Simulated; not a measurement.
System: fcc Pt. Method: PBEsol+SOC (PAW).

Run with plane-wave cutoff 520 eV, 24×24×24 k mesh, Fermi–Dirac smearing 0.05 eV, PAW data made under PBE.

Energies at three volumes about the minimum:

```json
[
 {"V (Å³/atom)": "14.763", "E − E_lowest (meV/atom)": "5.55"},
 {"V (Å³/atom)": "15.064", "E − E_lowest (meV/atom)": "0.00"},
 {"V (Å³/atom)": "15.365", "E − E_lowest (meV/atom)": "5.10"}
]
```

Fit a parabola by hand: where is the minimum, what lattice constant follows, and what is the bulk modulus?

Slopes: (0.00 − 5.55)/(15.064 − 14.763) = -18.439 and (5.10 − 0.00)/(15.365 − 15.064) = 16.944 meV/Å³. Curvature E″ = 2 × (16.944 − (-18.439))/(15.365 − 14.763) = 117.551 meV/Å⁶. From the middle of the first interval, the slope vanishes at V0 = 14.9135 − (-18.439)/117.551 = 15.070 Å³/atom. B = V0 E″ = 15.070 × 117.551 meV/Å³ × 0.1602 GPa per meV/Å³ = 284 GPa. With 4 atoms in the cube, a = (4 × 15.070)^(1/3) = 3.921 Å. The full Birch–Murnaghan fit to all volumes gives V0 = 15.064 Å³/atom and B0 = 283 GPa.

Measured, for comparison: bulk modulus 289 GPa (corrected for temperature and zero-point phonon effects; as tabulated in Levämäki et al. (2014), arXiv:1402.3671); lattice constant a 3.913 Å (static lattice: zero-point anharmonic expansion removed; as tabulated in Mejia-Rodriguez and Trickey (2018), arXiv:1807.09216). Computed less measured: bulk modulus -2.1 %.
